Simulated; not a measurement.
# PH₃+ (doublet): PBE, BLYP, r2SCAN, B97M-V, PBE0, B3LYP, wB97M-V, B2PLYP over vertical gaps between states, def2-QZVPP

Aim: run PH₃+ (doublet) with these functionals over vertical gaps between states, and hold them against the top wave-function level at the same points.

Computed with an electronic-structure code, Gaussian basis. Level: def2-QZVPP, all electrons in the functionals, frozen cores in the correlation of double hybrids and RPA.

To be run: PBE, BLYP, r2SCAN, B97M-V, PBE0, B3LYP, wB97M-V, B2PLYP, at charge 1, doublet; charge 1, quartet.

### Step 1. The system

The geometry is a PBE0/def2-TZVP stationary point (not a proven minimum).

4 atoms, charge 1, spin multiplicity 2.

Atoms are counted from 1 here; the program's logs count them from 0.

Bond lengths: P1–H2 1.405 Å, P1–H3 1.405 Å, P1–H4 1.405 Å. Angles: H2–P1–H3 113.3°, H2–P1–H4 113.3°, H3–P1–H4 113.3°.

No dispersion term is added; B97M-V, wB97M-V hold VV10 nonlocal correlation. B3LYP takes the VWN-RPA correlation.

The geometry shown and the zero of energy belong to the point charge 1, doublet. The yardstick, UCCSD(T), and other wave-function levels (R restricted, U unrestricted, valence and pair active spaces) come from earlier runs.

### Step 2. PBE, charge 1, doublet

Contents of in.yaml:

```yaml
crystal:
  periodic: [false, false, false]
  atoms:
    - {symbol: P, position_ang: [0.000079, -0.000045, -0.032941]}
    - {symbol: H, position_ang: [1.354052, 0.014506, 0.340675]}
    - {symbol: H, position_ang: [-0.690409, 1.166785, 0.334178]}
    - {symbol: H, position_ang: [-0.666085, -1.179917, 0.337423]}
basis:
  gaussian: {orbitals: "def2-QZVPP.json"}
total_charge: 1
magnetization: {spin_polarized: true, initial_magnetization: 1}
hamiltonian: {xc: {name: PBE}}
output: {orbitals: {seedname: orbitals}}
```

Started as:

```sh
dft run in.yaml --threads 1 --pin off --events-out ev --progress --plain --max-ram 2393MiB
```

Standard output:

```text
Functional definition: PBE
  name "PBE"
  cite "Perdew, Burke & Ernzerhof, Phys. Rev. Lett. 77, 3865 (1996) doi:10.1103/PhysRevLett.77.3865"
  parent pbe
  parameter kappa = 0.804
  parameter beta = 0.06672455060314922
  exchange = pbe_x(kappa = kappa, mu = beta*pi^2/3)
  correlation = pbe_c(beta = beta)
540 factors; their error is unknown
mean field evaluation 1: about -9322.1628 eV, gradient 1.6e1 eV
mean field evaluation 2: about -9322.8629 eV, gradient 1.4e1 eV
mean field evaluation 4: about -9323.6292 eV, gradient 2.4e-1 eV
mean field evaluation 8: about -9323.6274 eV, gradient 5.1e-2 eV
mean field -9323.62738590 eV, -342.6369866500 hartree, gradient 3.9e-5 eV, S^2 0.753657; 0 other end points of the search recorded, 0 dependent functions left out
reference -9323.62742214 eV, -342.6369879822 hartree; 9, 8 occupied and 151, 152 virtual orbitals, 540 factors
Total energy: -9323.62742214 eV, -342.6369879822 hartree
```

It took 2.1 s on 1 thread of Arm Neoverse V2, shared host.

From the report: ⟨S²⟩ of the determinant 0.754 (pure doublet: 0.75).

### Step 3. PBE, charge 1, quartet

Changes to in.yaml since step 2:

```diff
@@ -10,3 +10,3 @@
 total_charge: 1
-magnetization: {spin_polarized: true, initial_magnetization: 1}
+magnetization: {spin_polarized: true, initial_magnetization: 3}
 hamiltonian: {xc: {name: PBE}}
```

The command is unchanged.

Standard output, cut to the lines that bear on the results:

```text
Functional definition: PBE
  name "PBE"
  cite "Perdew, Burke & Ernzerhof, Phys. Rev. Lett. 77, 3865 (1996) doi:10.1103/PhysRevLett.77.3865"
  parent pbe
[...]
540 factors; their error is unknown
[...]
mean field -9314.11986769 eV, -342.2875918004 hartree, gradient 2.8e-6 eV, S^2 3.754007; 14 other end points of the search recorded, 0 dependent functions left out
reference -9314.11991165 eV, -342.2875934160 hartree; 10, 7 occupied and 150, 153 virtual orbitals, 540 factors
Total energy: -9314.11991165 eV, -342.2875934160 hartree
```

Run time: 16 s. Hardware: 1 thread of Arm Neoverse V2, shared host.

From the report: ⟨S²⟩ of the determinant 3.754 (pure quartet: 3.75).

From charge 1, doublet: +917.3 kJ/mol.

### Step 4. BLYP, charge 1, doublet

Changes to in.yaml since step 3:

```diff
@@ -10,4 +10,3 @@
 total_charge: 1
-magnetization: {spin_polarized: true, initial_magnetization: 3}
-hamiltonian: {xc: {name: PBE}}
-output: {orbitals: {seedname: orbitals}}
+magnetization: {spin_polarized: true, initial_magnetization: 1}
+hamiltonian: {xc: {name: BLYP}}
```

Launched as before.

Standard output:

```text
Functional definition: BLYP
  name "BLYP"
  cite "Becke, Phys. Rev. A 38, 3098 (1988) doi:10.1103/PhysRevA.38.3098"
  cite "Lee, Yang & Parr, Phys. Rev. B 37, 785 (1988) doi:10.1103/PhysRevB.37.785"
  parameter beta = 0.0042
  parameter a = 0.04918
  parameter b = 0.132
  parameter c = 0.2533
  parameter d = 0.349
  exchange = b88_x(beta = beta)
  correlation = lyp_c(a = a, b = b, c = c, d = d)
540 factors; their error is unknown
mean field evaluation 1: about -9326.4534 eV, gradient 1.7e1 eV
mean field evaluation 2: about -9327.1616 eV, gradient 1.5e1 eV
mean field evaluation 4: about -9328.0848 eV, gradient 2.8e-1 eV
mean field evaluation 8: about -9328.0826 eV, gradient 5.8e-2 eV
mean field evaluation 16: about -9328.0826 eV, gradient 2.9e-5 eV
mean field -9328.08260599 eV, -342.8007129686 hartree, gradient 2.9e-5 eV, S^2 0.752523; 0 other end points of the search recorded, 0 dependent functions left out
reference -9328.08286209 eV, -342.8007223803 hartree; 9, 8 occupied and 151, 152 virtual orbitals, 540 factors
Total energy: -9328.08286209 eV, -342.8007223803 hartree
```

Wall time 2.4 s (1 thread of Arm Neoverse V2, shared host).

From the report: ⟨S²⟩ of the determinant 0.753 (pure doublet: 0.75).

### Step 5. BLYP, charge 1, quartet

Changes to in.yaml since step 4:

```diff
@@ -10,3 +10,3 @@
 total_charge: 1
-magnetization: {spin_polarized: true, initial_magnetization: 1}
+magnetization: {spin_polarized: true, initial_magnetization: 3}
 hamiltonian: {xc: {name: BLYP}}
```

Launched as before.

Standard output, cut to the lines that bear on the results:

```text
Functional definition: BLYP
  name "BLYP"
  cite "Becke, Phys. Rev. A 38, 3098 (1988) doi:10.1103/PhysRevA.38.3098"
  cite "Lee, Yang & Parr, Phys. Rev. B 37, 785 (1988) doi:10.1103/PhysRevB.37.785"
[...]
540 factors; their error is unknown
[...]
mean field -9318.44925605 eV, -342.4466938882 hartree, gradient 3.1e-6 eV, S^2 3.753230; 14 other end points of the search recorded, 0 dependent functions left out
reference -9318.44954546 eV, -342.4467045236 hartree; 10, 7 occupied and 150, 153 virtual orbitals, 540 factors
Total energy: -9318.44954546 eV, -342.4467045236 hartree
```

Run time: 19 s. Hardware: 1 thread of Arm Neoverse V2, shared host; peak memory 0.27 GiB.

From the report: ⟨S²⟩ of the determinant 3.753 (pure quartet: 3.75).

From charge 1, doublet: +929.5 kJ/mol.

### Step 6. r2SCAN, charge 1, doublet

Changes to in.yaml since step 5:

```diff
@@ -10,3 +10,3 @@
 total_charge: 1
-magnetization: {spin_polarized: true, initial_magnetization: 3}
-hamiltonian: {xc: {name: BLYP}}
+magnetization: {spin_polarized: true, initial_magnetization: 1}
+hamiltonian: {xc: {name: r2SCAN}}
```

Same command.

Standard output:

```text
Functional definition: r2SCAN
  name "r2SCAN"
  cite "Furness, Kaplan, Ning, Perdew & Sun, J. Phys. Chem. Lett. 11, 8208 (2020) doi:10.1021/acs.jpclett.0c02405"
  cite "Furness, Kaplan, Ning, Perdew & Sun, J. Phys. Chem. Lett. 11, 9248 (2020) doi:10.1021/acs.jpclett.0c03077"
  parent r2scan
  parameter k0 = 0.174
  parameter k1 = 0.065
  parameter a1 = 4.9479
  exchange = r2scan_x(k0 = k0, k1 = k1, a1 = a1)
  correlation = r2scan_c
540 factors; their error is unknown
mean field evaluation 1: about -9326.2823 eV, gradient 1.5e1 eV
mean field evaluation 2: about -9326.9932 eV, gradient 1.1e1 eV
mean field evaluation 4: about -9327.4356 eV, gradient 2.0e-1 eV
mean field evaluation 8: about -9327.4329 eV, gradient 2.1e-2 eV
mean field -9327.43288634 eV, -342.7768362121 hartree, gradient 5.5e-5 eV, S^2 0.756905; 0 other end points of the search recorded, 0 dependent functions left out
reference -9327.43289897 eV, -342.7768366759 hartree; 9, 8 occupied and 151, 152 virtual orbitals, 540 factors
Total energy: -9327.43289897 eV, -342.7768366759 hartree
```

Wall time 3.9 s (1 thread of Arm Neoverse V2, shared host).

From the report: ⟨S²⟩ of the determinant 0.757 (pure doublet: 0.75).

### Step 7. r2SCAN, charge 1, quartet

Changes to in.yaml since step 6:

```diff
@@ -10,3 +10,3 @@
 total_charge: 1
-magnetization: {spin_polarized: true, initial_magnetization: 1}
+magnetization: {spin_polarized: true, initial_magnetization: 3}
 hamiltonian: {xc: {name: r2SCAN}}
```

The command is unchanged.

Standard output, cut to the lines that bear on the results:

```text
Functional definition: r2SCAN
  name "r2SCAN"
  cite "Furness, Kaplan, Ning, Perdew & Sun, J. Phys. Chem. Lett. 11, 8208 (2020) doi:10.1021/acs.jpclett.0c02405"
  cite "Furness, Kaplan, Ning, Perdew & Sun, J. Phys. Chem. Lett. 11, 9248 (2020) doi:10.1021/acs.jpclett.0c03077"
  parent r2scan
[...]
540 factors; their error is unknown
[...]
mean field -9317.78984056 eV, -342.4224608159 hartree, gradient 4.6e-6 eV, S^2 3.757920; 15 other end points of the search recorded, 0 dependent functions left out
reference -9317.78985603 eV, -342.4224613842 hartree; 10, 7 occupied and 150, 153 virtual orbitals, 540 factors
Total energy: -9317.78985603 eV, -342.4224613842 hartree
```

Wall time 42 s (1 thread of Arm Neoverse V2, shared host); peak memory 0.32 GiB.

From the report: ⟨S²⟩ of the determinant 3.758 (pure quartet: 3.75).

From charge 1, doublet: +930.4 kJ/mol.

### Step 8. B97M-V, charge 1, doublet

Changes to in.yaml since step 7:

```diff
@@ -10,3 +10,3 @@
 total_charge: 1
-magnetization: {spin_polarized: true, initial_magnetization: 3}
-hamiltonian: {xc: {name: r2SCAN}}
+magnetization: {spin_polarized: true, initial_magnetization: 1}
+hamiltonian: {xc: {name: B97M-V}}
```

Launched as before.

Standard output, cut to the lines that bear on the results:

```text
Functional definition: B97M-V
  name "B97M-V"
  cite "Mardirossian & Head-Gordon, J. Chem. Phys. 142, 074111 (2015) doi:10.1063/1.4907719"
  cite "Becke, J. Chem. Phys. 107, 8554 (1997) doi:10.1063/1.475007"
  cite "Vydrov & Van Voorhis, J. Chem. Phys. 133, 244103 (2010) doi:10.1063/1.3521275"
  # Of w^i u^j: cxij and so on, Table III.
[...]
  gx(w, u) = cx00 + cx01*u + cx02*u^2 + (cx10 + cx11*u)*w
  gss(w, u) = css00 + css02*u^2 + css10*w + (css32*w^3 + css42*w^4)*u^2
  gos(w, u) = cos00 + cos01*u + cos03*u^3 + cos10*w + cos32*w^3*u^2
[...]
      + integral(e_c_pw_mod_opposite_spin*gos(b97_w_opposite, b97_u_opposite)) + vv10(b, c)
540 factors; their error is unknown
[...]
mean field -9325.62716359 eV, -342.7104771247 hartree, gradient 8.5e-6 eV, S^2 0.754525; 0 other end points of the search recorded, 0 dependent functions left out
reference -9325.62721566 eV, -342.7104790383 hartree; 9, 8 occupied and 151, 152 virtual orbitals, 540 factors
Total energy: -9325.62721566 eV, -342.7104790383 hartree
```

It took 8 s on 1 thread of Arm Neoverse V2, shared host; peak memory 0.26 GiB.

From the report: ⟨S²⟩ of the determinant 0.755 (pure doublet: 0.75).

### Step 9. B97M-V, charge 1, quartet

Changes to in.yaml since step 8:

```diff
@@ -10,3 +10,3 @@
 total_charge: 1
-magnetization: {spin_polarized: true, initial_magnetization: 1}
+magnetization: {spin_polarized: true, initial_magnetization: 3}
 hamiltonian: {xc: {name: B97M-V}}
```

Launched as before.

Standard output, cut to the lines that bear on the results:

```text
Functional definition: B97M-V
  name "B97M-V"
  cite "Mardirossian & Head-Gordon, J. Chem. Phys. 142, 074111 (2015) doi:10.1063/1.4907719"
  cite "Becke, J. Chem. Phys. 107, 8554 (1997) doi:10.1063/1.475007"
  cite "Vydrov & Van Voorhis, J. Chem. Phys. 133, 244103 (2010) doi:10.1063/1.3521275"
  # Of w^i u^j: cxij and so on, Table III.
[...]
  gx(w, u) = cx00 + cx01*u + cx02*u^2 + (cx10 + cx11*u)*w
  gss(w, u) = css00 + css02*u^2 + css10*w + (css32*w^3 + css42*w^4)*u^2
  gos(w, u) = cos00 + cos01*u + cos03*u^3 + cos10*w + cos32*w^3*u^2
[...]
      + integral(e_c_pw_mod_opposite_spin*gos(b97_w_opposite, b97_u_opposite)) + vv10(b, c)
540 factors; their error is unknown
[...]
mean field -9315.78079375 eV, -342.3486297075 hartree, gradient 4.4e-6 eV, S^2 3.754964; 12 other end points of the search recorded, 0 dependent functions left out
reference -9315.78085600 eV, -342.3486319950 hartree; 10, 7 occupied and 150, 153 virtual orbitals, 540 factors
Total energy: -9315.78085600 eV, -342.3486319950 hartree
```

Run time: 94 s. Hardware: 1 thread of Arm Neoverse V2, shared host; peak memory 0.36 GiB.

From the report: ⟨S²⟩ of the determinant 3.755 (pure quartet: 3.75).

From charge 1, doublet: +950.0 kJ/mol.

### Step 10. PBE0, charge 1, doublet

Changes to in.yaml since step 9:

```diff
@@ -10,3 +10,4 @@
 total_charge: 1
-magnetization: {spin_polarized: true, initial_magnetization: 3}
-hamiltonian: {xc: {name: B97M-V}}
+magnetization: {spin_polarized: true, initial_magnetization: 1}
+hamiltonian: {xc: {name: PBE0}}
+output: {orbitals: {seedname: orbitals}}
```

Launched as before.

Standard output:

```text
Functional definition: PBE0
  name "PBE0"
  cite "Adamo & Barone, J. Chem. Phys. 110, 6158 (1999) doi:10.1063/1.478522"
  cite "Perdew, Burke & Ernzerhof, Phys. Rev. Lett. 77, 3865 (1996) doi:10.1103/PhysRevLett.77.3865"
  parent pbe
  parameter a = 0.25
  parameter kappa = 0.804
  parameter beta = 0.06672455060314922
  exchange = (1 - a)*pbe_x(kappa = kappa, mu = beta*pi^2/3) + a*exact_x
  correlation = pbe_c(beta = beta)
572 factors; their error is unknown
mean field evaluation 1: about -9323.7076 eV, gradient 1.3e1 eV
mean field evaluation 2: about -9324.3005 eV, gradient 8.4e0 eV
mean field evaluation 4: about -9324.5314 eV, gradient 1.7e-1 eV
mean field evaluation 8: about -9324.5476 eV, gradient 2.3e-2 eV
mean field -9324.54760192 eV, -342.6708039652 hartree, gradient 4.0e-5 eV, S^2 0.754247; 0 other end points of the search recorded, 0 dependent functions left out
reference -9324.54762897 eV, -342.6708049591 hartree; 9, 8 occupied and 151, 152 virtual orbitals, 572 factors
Total energy: -9324.54762897 eV, -342.6708049591 hartree
```

Wall time 2.2 s (1 thread of Arm Neoverse V2, shared host).

From the report: ⟨S²⟩ of the determinant 0.754 (pure doublet: 0.75).

(Part 1 of 2 ends here.)
